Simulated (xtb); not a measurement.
xtb input (GFN1-xTB):

```bash
xtb mol.xyz --gfn 1 --opt tight --chrg 0 --uhf 0
```
mol.xyz:
```
12

O      0.01896663    -0.71043085     0.00501195
C     -0.00767407     0.70487061    -0.00510197
C      1.32701526    -1.23358840    -0.00630597
C     -1.44885685     1.16522519     0.00822254
H      0.53191605     1.09348631     0.87107085
H      0.51138476     1.08044940    -0.89918082
H      1.24509694    -2.31950930     0.00264131
H      1.87638747    -0.92393236    -0.90539463
H      1.89703806    -0.91081970     0.87514254
H     -1.97905540     0.78806055    -0.86721785
H     -1.95854557     0.80108383     0.90118280
H     -1.49886130     2.25558362     0.00077261
```

Output:

```
-----------------------------------------------------------
     |                   =====================                   |
     |                           x T B                           |
     |                   =====================                   |
     |                         S. Grimme                         |
     |          Mulliken Center for Theoretical Chemistry        |
     |                    University of Bonn                     |
      -----------------------------------------------------------

   xtb is free software: you can redistribute it and/or modify it under
   the terms of the GNU Lesser General Public License as published by
   the Free Software Foundation, either version 3 of the License, or
   (at your option) any later version.

   xtb is distributed in the hope that it will be useful,
   but WITHOUT ANY WARRANTY; without even the implied warranty of
   MERCHANTABILITY or FITNESS FOR A PARTICULAR PURPOSE.  See the
   GNU Lesser General Public License for more details.

   Cite this work as:
   * C. Bannwarth, E. Caldeweyher, S. Ehlert, A. Hansen, P. Pracht,
     J. Seibert, S. Spicher, S. Grimme, WIREs Comput. Mol. Sci., 2020, 11,
     e01493. DOI: 10.1002/wcms.1493

   for GFN2-xTB:
   * C. Bannwarth, S. Ehlert and S. Grimme., J. Chem. Theory Comput., 2019,
     15, 1652-1671. DOI: 10.1021/acs.jctc.8b01176
   for GFN1-xTB:
   * S. Grimme, C. Bannwarth, P. Shushkov, J. Chem. Theory Comput., 2017,
     13, 1989-2009. DOI: 10.1021/acs.jctc.7b00118
   for GFN0-xTB:
   * P. Pracht, E. Caldeweyher, S. Ehlert, S. Grimme, ChemRxiv, 2019, preprint.
     DOI: 10.26434/chemrxiv.8326202.v1
   for GFN-FF:
   * S. Spicher and S. Grimme, Angew. Chem. Int. Ed., 2020, 59, 15665-15673.
     DOI: 10.1002/anie.202004239

   for ALPB and GBSA implicit solvation:
   * S. Ehlert, M. Stahn, S. Spicher, S. Grimme, J. Chem. Theory Comput.,
     2021, 17, 4250-4261. DOI: 10.1021/acs.jctc.1c00471

   for ddCOSMO and CPCM-X implicit solvation:
   * M. Stahn, S. Ehlert, S. Grimme, J. Phys. Chem. A,
     2023, XX, XXXX-XXXX. DOI: 10.1021/acs.jpca.3c04382

   for DFT-D4:
   * E. Caldeweyher, C. Bannwarth and S. Grimme, J. Chem. Phys., 2017,
     147, 034112. DOI: 10.1063/1.4993215
   * E. Caldeweyher, S. Ehlert, A. Hansen, H. Neugebauer, S. Spicher,
     C. Bannwarth and S. Grimme, J. Chem. Phys., 2019, 150, 154122.
     DOI: 10.1063/1.5090222
   * E. Caldeweyher, J.-M. Mewes, S. Ehlert and S. Grimme, Phys. Chem. Chem. Phys.
     2020, 22, 8499-8512. DOI: 10.1039/D0CP00502A

   for sTDA-xTB:
   * S. Grimme and C. Bannwarth, J. Chem. Phys., 2016, 145, 054103.
     DOI: 10.1063/1.4959605

   in the mass-spec context:
   * V. Asgeirsson, C. Bauer and S. Grimme, Chem. Sci., 2017, 8, 4879.
[...]
         8        2.0000           -0.5355834             -14.5740
         9        2.0000           -0.5116200             -13.9219
        10        2.0000           -0.4950019             -13.4697
        11        2.0000           -0.4909575             -13.3596
        12        2.0000           -0.4782029             -13.0126
        13        2.0000           -0.4376643             -11.9095 (HOMO)
        14                         -0.1380763              -3.7572 (LUMO)
        15                         -0.1163333              -3.1656
        16                         -0.1118759              -3.0443
        17                         -0.0901308              -2.4526
        18                         -0.0648493              -1.7646
        19                         -0.0625356              -1.7017
        20                         -0.0569671              -1.5502
        21                         -0.0385586              -1.0492
        22                          0.0699695               1.9040
        23                          0.0979285               2.6648
        24                          0.1619625               4.4072
       ...                                ...                  ...
        32                          0.4488542              12.2139
      -------------------------------------------------------------
                  HL-Gap            0.2995879 Eh            8.1522 eV
             Fermi-level           -0.2878703 Eh           -7.8333 eV

  Mulliken/CM5 charges         n(s)   n(p)   n(d)
     1O    -0.46643 -0.57309   1.683  4.783  0.000
     2C     0.20509  0.12214   0.990  2.804  0.000
     3C     0.17477  0.05421   0.968  2.857  0.000
     4C    -0.09034 -0.23849   1.008  3.082  0.000
     5H     0.00770  0.06882   0.992  0.000  0.000
     6H     0.00770  0.06882   0.992  0.000  0.000
     7H     0.03270  0.09268   0.967  0.000  0.000
     8H     0.01098  0.06907   0.989  0.000  0.000
     9H     0.01098  0.06907   0.989  0.000  0.000
    10H     0.04093  0.09500   0.959  0.000  0.000
    11H     0.04093  0.09500   0.959  0.000  0.000
    12H     0.02499  0.07676   0.975  0.000  0.000

Wiberg/Mayer (AO) data.
largest (>0.10) Wiberg bond orders for each atom

 ---------------------------------------------------------------------------
     #   Z sym  total        # sym  WBO       # sym  WBO       # sym  WBO
 ---------------------------------------------------------------------------
     1   8 O    2.007 --     3 C    0.956     2 C    0.943
     2   6 C    3.924 --     4 C    1.013     5 H    0.974     6 H    0.974
                             1 O    0.943
     3   6 C    3.924 --     7 H    0.983     8 H    0.981     9 H    0.981
                             1 O    0.956
     4   6 C    3.996 --     2 C    1.013    12 H    0.989    11 H    0.986
                            10 H    0.986
     5   1 H    1.012 --     2 C    0.974
     6   1 H    1.012 --     2 C    0.974
     7   1 H    1.017 --     3 C    0.983
     8   1 H    1.011 --     3 C    0.981
     9   1 H    1.011 --     3 C    0.981
    10   1 H    1.006 --     4 C    0.986
    11   1 H    1.006 --     4 C    0.986
    12   1 H    1.004 --     4 C    0.989
 ---------------------------------------------------------------------------

Topologies differ in total number of bonds
Writing topology from bond orders to xtbtopo.mol

 dipole moment from electron density (au)
     X       Y       Z
   0.6264   0.4464  -0.0106  total (Debye):    1.955

           -------------------------------------------------
          |                Geometry Summary                 |
           -------------------------------------------------

      molecular mass/u    :       60.0951386
   center of mass at/Å    :       -0.0043549      -0.0210437       0.0002055
  moments of inertia/u·Å² :        0.1791550E+02   0.1224080E+03   0.1307355E+03
rotational constants/cm⁻¹ :        0.9409524E+00   0.1377168E+00   0.1289446E+00

 * 11 selected distances

     #   Z          #   Z                                           value/Å
     1   8 O        2   6 C                                       1.4161807
     1   8 O        3   6 C                                       1.4082213
     2   6 C        4   6 C                                       1.5222764 (max)
     2   6 C        5   1 H                                       1.1032333
     2   6 C        6   1 H                                       1.1032333
     3   6 C        7   1 H                                       1.0917186
     3   6 C        8   1 H                                       1.0996311
     3   6 C        9   1 H                                       1.0996311
     4   6 C       10   1 H                                       1.0896040
Note: The following floating-point exceptions are signalling: IEEE_DENORMAL
normal termination of xtb
     4   6 C       11   1 H                                       1.0896040
     4   6 C       12   1 H                                       1.0893658 (min)

 * 3 distinct bonds (by element types)

   Z      Z             #   av. dist./Å        max./Å        min./Å
   1 H    6 C           8     1.0957526     1.1032333     1.0893658
   6 C    6 C           1     1.5222764     1.5222764     1.5222764
   6 C    8 O           2     1.4122010     1.4161807     1.4082213

optimized geometry written to: xtbopt.xyz

           -------------------------------------------------
          | TOTAL ENERGY              -15.357607563082 Eh   |
          | GRADIENT NORM               0.000140591459 Eh/α |
          | HOMO-LUMO GAP               8.152202923175 eV   |
           -------------------------------------------------

------------------------------------------------------------------------
------------------------------------------------------------------------
 total:
 SCF:
 ANC optimizer:
```
